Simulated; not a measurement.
A run. Input:

Input:
```yaml
crystal:
  lattice:
    - [0.0, 2.1262929816, 2.1262929816]
    - [2.1262929816, 0.0, 2.1262929816]
    - [2.1262929816, 2.1262929816, 0.0]
  atoms:
    - { symbol: Fe, position: [0.0, 0.0, 0.0], spin: 3.67 }
    - { symbol: O, position: [0.5, 0.5, 0.5], spin: 0.36 }
kpoints:
  mp_grid: { grid: [10, 10, 10] }
hamiltonian:
  xc: hse06
  pseudopotentials: { kind: paw }
magnetization: { spin_polarized: true }
scf:
  occupations: { method: gaussian, width: 0.05 }
checkpoint: { read: metal.run }
output: { bader: true, populations: true }
```

Output (shortened):

```
WARN checkpoint.read: basis.xc_grid differs: saved 2, current 1 (points along each axis for each point of the dense box …
WARN checkpoint.read: where the exact-exchange loop starts from the saved orbitals it accepts no state on its first cycle, because this run solves another …
Pseudopotential: Fe, paw, valence charge 16
Pseudopotential: O, paw, valence charge 6
Functional definition: HSE06
Crystal: 2 atoms, lattice volume = 19.226 Å³
Basis set: ecut = 420 eV, 339 PW (Γ)
Bands: 18, of which v1, the nominal top of the filled ones, is band 11 counted from 1 (10 counted from 0)
Symmetry: 48 space group operations
Space group: Fm-3m (ITA 225), of the structure as read, at distance tolerance 2.7e-5 Å
k-points: 47 of 1000
Starting moments: Σ|m| = 4.03 μB on 2 of 2 sites; this step starts from the density that it was given
Exchange kernel: α = 0.2500, screened, ω = 0.2079 Å⁻¹, Wigner–Seitz truncation, v(0) = 1046.9271 eV·Å³, q-mesh 10×10×10, nearest image of the exchange …
Frozen-core exchange: fock
iter 1 solved again at ethr=6.49e-9 eV; its pass at ethr=1.00e-1 eV (dr2=1.43e-6 eV) is discarded
SCF iter   1: F=—  HF=-5046.176368 eV  |F-HF|=—  |Δ(HF+E_count)|=         —  Δρ=8.01e-5 (↑6.43e-5 ↓8.01e-5)  dr2=4.78e-6  dr2_m=2.45e-7  M=4.000 μB ∫|m|=4.097 μB  β_m=0.30  ethr=6.49e-9  ⟨swp⟩=3.5  Hψ=6496  notcnv=0
preconditioner: auto → none
iter 2 solved again at ethr=1.25e-10 eV; its pass at ethr=6.49e-9 eV (dr2=2.76e-8 eV) is discarded
SCF iter   2: F=—  HF=-5046.176399 eV  |F-HF|=—  |Δ(HF+E_count)|=   3.14e-5  Δρ=2.66e-5 (↑2.10e-5 ↓2.66e-5)  dr2=1.63e-6  dr2_m=9.41e-8  M=4.000 μB ∫|m|=4.097 μB  β_m=0.42  ethr=1.25e-10  ⟨swp⟩=3.0  Hψ=6551  notcnv=0
SCF iter   3: F=—  HF=-5046.176401 eV  |F-HF|=—  |Δ(HF+E_count)|=   2.15e-6  Δρ=1.69e-5 (↑1.53e-5 ↓1.69e-5)  dr2=5.34e-7  dr2_m=3.72e-10  M=4.000 μB ∫|m|=4.097 μB  β_m=0.67  ethr=1.20e-10  ⟨swp⟩=4.0  Hψ=4452  notcnv=0
SCF iter   4: F=—  HF=-5046.176402 eV  |F-HF|=—  |Δ(HF+E_count)|=   4.66e-7  Δρ=1.50e-5 (↑1.50e-5 ↓9.89e-6)  dr2=1.00e-7  dr2_m=8.28e-9  M=4.000 μB ∫|m|=4.097 μB  β_m=0.71  ethr=1.20e-10  ⟨swp⟩=4.0  Hψ=4270  notcnv=0
SCF iter   5: F=-5046.176402 eV  HF=-5046.176402 eV  |F-HF|=5.48e-8  |Δ(HF+E_count)|=   1.90e-8  Δρ=1.55e-5 (↑4.24e-6 ↓1.55e-5)  dr2=5.79e-8  dr2_m=5.74e-9  M=4.000 μB ∫|m|=4.097 μB  ethr=1.20e-10  ⟨swp⟩=3.7  Hψ=3783  notcnv=0
SCF 1 converged in 5 iterations: F = -5046.176402 eV  dr2 = 5.79e-8
hybrid outer 1: dexx = +3.427e-9 eV, tail = 1.55e-7 eV
Crystal: 2 atoms, lattice volume = 19.226 Å³
Exchange kernel: α = 0.2500, screened, ω = 0.2079 Å⁻¹, Wigner–Seitz truncation, v(0) = 1046.9271 eV·Å³, q-mesh 10×10×10, nearest image of the exchange …
Frozen-core exchange: fock
SCF iter   1: F=—  HF=-5046.176402 eV  |F-HF|=—  |Δ(HF+E_count)|=         —  Δρ=1.91e-5 (↑4.79e-6 ↓1.91e-5)  dr2=8.19e-8  dr2_m=9.25e-9  M=4.000 μB ∫|m|=4.096 μB  β_m=0.30  ethr=4.55e-9  ⟨swp⟩=2.4  Hψ=3482  notcnv=0
preconditioner: auto → none
iter 2 solved again at ethr=6.96e-12 eV; its pass at ethr=3.72e-10 eV (dr2=1.53e-9 eV) is discarded
SCF iter   2: F=-5046.176402 eV  HF=-5046.176402 eV  |F-HF|=6.64e-11  |Δ(HF+E_count)|=   2.45e-8  Δρ=5.63e-6 (↑4.79e-6 ↓5.63e-6)  dr2=2.20e-9  dr2_m=4.44e-9  M=4.000 μB ∫|m|=4.097 μB  ethr=6.96e-12  ⟨swp⟩=3.2  Hψ=6109  notcnv=0
SCF 2 converged in 2 iterations: F = -5046.176402 eV  dr2 = 2.20e-9
hybrid outer 2: dexx = +2.099e-9 eV, tail = 2.05e-8 eV, Δε = 4.21e-4 eV (about 2.35e-4 eV left of the loop's levels)
the last iteration of the SCF fills more bands at one k-point than at another: 13 at every k-point of σ=↑ …
Stability not checked (fock_operator)
hybrid SCF converged: 2 outer / 7 inner (+0 warm-up), last move |dexx| = 2.10e-9 eV, tail = 2.05e-8 eV
Magnetization: 4.0000 μB (13.0000 up, 9.0000 down)
Absolute magnetization: 4.0965 μB (∫|ρ↑−ρ↓|, with the PAW one-centre terms)
Spin contamination: 0.0371 ħ² per cell (⟨S²⟩ above its minimum at these occupations)
Per-site moments (μB) at R_I (Å): [(3.6024967191251807, 0.87709585491), (0.2691958588757538, 0.87709585491)]
Free energy (F): -5046.176402 eV
Frozen-core exchange: fock
Harris-Foulkes:  -5046.176402 eV  (|F-HF|=6.64e-11)
Internal energy: -5046.175537 eV  (E = F + TS)
E sigma→0 (E₀):  -5046.175969 eV
Entropy (-TS):   -0.000865 eV (-0.432 meV/atom)
Fermi energy:    16.135734 eV
--- Per-component energies (eV) ---
  E_band       = -315.857300
  E_kinetic    = 516.636475
  E_local      = -2541.947586  (includes V_loc(G=0)·N_el)
  E_nonlocal   = 280.058036
  E_hartree    = 1038.613011
  E_xc         = -150.779037
  E_vxc        = -191.731092  (∫ρ·V_xc dr)
  E_exx        = -94.905587  (= α·E_x^exact, valence–valence)
  E_paw        = -1472.774752  (= ΣΔE_a)
  E_vpaw       = -266.289392  (= ΣTr[D̂ρ^β])
  E_aug_tail   = 0.003446  (compensation charges beyond the density's cutoff)
  E_ewald      = -2620.849163
  E_core_change = -0.230380  (= ΣΔE_core)
  E_smearing   = -0.000865  (= −TS)
  E_closure    =  0.000000  (closes the sum)
  Σ components = -5046.176402   (vs F -5046.176402, Δ=-1.82e-12)
  [band-id]    e_kinetic+e_local+e_nonlocal+2·e_hartree+e_vxc+2·e_exx+e_vpaw+e_augmentation_tail = -315.855265   (vs E_band -315.857300, Δ=2.03e-3)
--- Band table (eV; the first three rows and the last of 94) ---
  k-point 0 ↑: bands = ["-81.2850", "-45.9194", "-45.9194", "-45.9194", "-8.4059", "8.8055", "8.8055", "8.8055", "8.8265", "8.8265", "10.2358", "10.2358", "10.2358", "16.2078", "31.5372", "33.4539"]
  k-point 1 ↑: bands = ["-81.2844", "-45.9257", "-45.9202", "-45.9202", "-8.2936", "8.2880", "8.2880", "8.4111", "8.8807", "8.8807", "10.0186", "10.8194", "10.8194", "16.8887", "30.0262", "33.2043"]
  k-point 2 ↑: bands = ["-81.2827", "-45.9420", "-45.9224", "-45.9224", "-7.9862", "7.2350", "7.4926", "7.4926", "9.0754", "9.0754", "9.9708", "11.7455", "11.7455", "18.2879", "27.8625", "32.0901"]
  k-point 46 ↓: bands = ["-75.7019", "-39.9950", "-39.9761", "-39.9526", "-6.2585", "7.4050", "8.1420", "8.6191", "15.2614", "16.5608", "17.4705", "18.5350", "19.2153", "25.1470", "26.2015", "26.8911"]
  guard bands above this table: 2 of the run's 18 bands. The solve was not asked for them (output.publish_guard_bands: true or output.eigenvalues …
--- Löwdin populations: 2 sites ---
  site symbol       q [e]    m [muB]
     0     Fe     14.7721     3.6681
     1      O      7.0841     0.3607
  spilling = 0.006536 (of n_electrons = 22.000000)
--- Bader charges: 2 sites ---
  site symbol  charge [e]  shift [e]    m [muB]
     0     Fe      1.4577     0.0016     3.7459
     1      O     -1.4577     0.0016     0.2542
  shift: an alarm, by how much a part of what the PAW files miss would move the charge. Where it is large, compare
  with a run on PAW files of another source; a small one proves nothing
  estimated error of the sums over rays = 4.2e-4 e
```

Cost: about 50 core-seconds (a rough figure) on shared cores.

Symmetry was held in the HSE06 relaxation. Spin order of the final state: ferromagnetic, chosen from 3 collinear starts compared on coarse meshes with r²SCAN (ties went to the first, and starts can fall back to one state), not a proven ground state. Textbook magnetic order: antiferromagnetic. Other orbital occupations within this spin state were not tried. The measured gap is 2.40 eV (temperature not stated; as given in arXiv:1302.0733), while the ferromagnetic state run here is metallic. That is no verdict on HSE06, since neither the antiferromagnetic order nor orbital occupations of lower symmetry were run with it.

Potentials: the later of the program's two PAW sets.

The program is a plane-wave DFT code.
